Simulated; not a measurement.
In plane-wave PAW r²SCAN, Ga₂O₃ in the monoclinic phase (C2/m; Pearson symbol mS20) relaxes to a = 12.254 Å, b = 3.039 Å, c = 5.808 Å, β = 103.8°. Ga on 4i has 6 nearest neighbours from 1.94 Å (octahedral); Ga on 4i has 4 nearest neighbours from 1.83 Å (tetrahedral); O on 4i has 3 nearest neighbours from 1.84 Å (trigonal planar). Against the elements it lies at -2060 meV/atom, with no fitted shifts.

The Kohn–Sham gap is 3.03 eV (indirect). The screened hybrid HSE06 puts the gap at 4.19 eV. Gap from r²SCAN with spin–orbit coupling: 3.04 eV. Electrons at the band edge weigh 0.26 mₑ (isotropic). The hole mass is 3.1, 3.7, 4.6 mₑ (principal values).

The bulk modulus is 178 GPa. The elastic constants imply a Debye temperature near 558 K. Born charges are Ga +2.90 to +3.27, O -2.17 to -1.98 e. Without the LO–TO term the highest mode at Γ lies at 760 cm⁻¹. Bader charges are Ga +1.95 to +2.03, O -1.33 to -1.32 e.

Measured, for comparison: gap (eV) 4.85 [ARPES, indirect, as cited; room temperature; as given in Kelsey A. Mengle, Guangsha Shi, Dylan Bayerl et al., Applied Physics Letters (2016), arXiv:1902.02681] against 3.03 (3.04 with spin–orbit coupling); HSE06 4.19. The calculation is for a static lattice.

The r²SCAN relaxation kept the symmetry of its start. The references are the lowest solids computed at this level, not always the standard phases (solids in place of the gases). Spin–orbit coupling is left out wherever it is not named.

Potentials: the earlier of the program's two PAW sets. The files were generated under PBE; for other functionals the program regenerates the frozen cores, and for LDA and PBEsol the local potential too.
